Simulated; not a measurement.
**How well does each level of theory give the band gap of rock-salt SrO?**

Reference value: 5.63 eV (measured, zero-point renormalisation of 326 meV (computed, non-adiabatic AHC, without the lattice-expansion part) added back here to the 80 K gap 5.3 eV; inputs from Miglio et al. (2020), arXiv:2011.12765).

```
level (code)                                   value (eV)  cell (Å³/atom)  error (eV)
----------------------------------------  ---------------  --------------  ----------
PBE+SOC                                     3.30           17.17       -2.33
PBE-D4                                      3.32           17.19       -2.31
r²SCAN+rVV10                                3.75           16.98       -1.88
dielectric-dependent PBE hybrid             5.65           17.17       +0.02
```

Closest of the ranked levels: dielectric-dependent PBE hybrid (+0.02 eV). Once the reference is moved by up to 0.10 eV (a margin picked here for doubts on the reference and the settings) and values within 0.03 eV count as equal, the farthest can be PBE+SOC (-2.33 eV) or PBE-D4 (-2.31 eV). Of the ranked levels only dielectric-dependent PBE hybrid lands within 1 eV.

Density-functional gaps are differences of (generalised) Kohn–Sham levels of a static lattice; semilocal ones lie below quasiparticle gaps as a rule. Measured gaps hold zero-point and thermal shifts unless a correction is named. Levels without +SOC have no spin–orbit coupling; where heavier elements are present it shifts gaps, mostly down, and can invert bands.  The dielectric-dependent PBE hybrid took an exact-exchange fraction of 0.264 (1/ε∞ as computed). All four gaps are indirect (Γ to X). Values are at the measured cell; PBE-D4 at the level's own equilibrium cell; r²SCAN+rVV10 at the level's own equilibrium cell. Cutoffs and k meshes differ between the levels. The program's density-functional and Hartree–Fock values are scalar-relativistic unless marked +SOC, with PAW data made under PBE.

Differences are worked out from the printed values.

The program is an electronic-structure code.
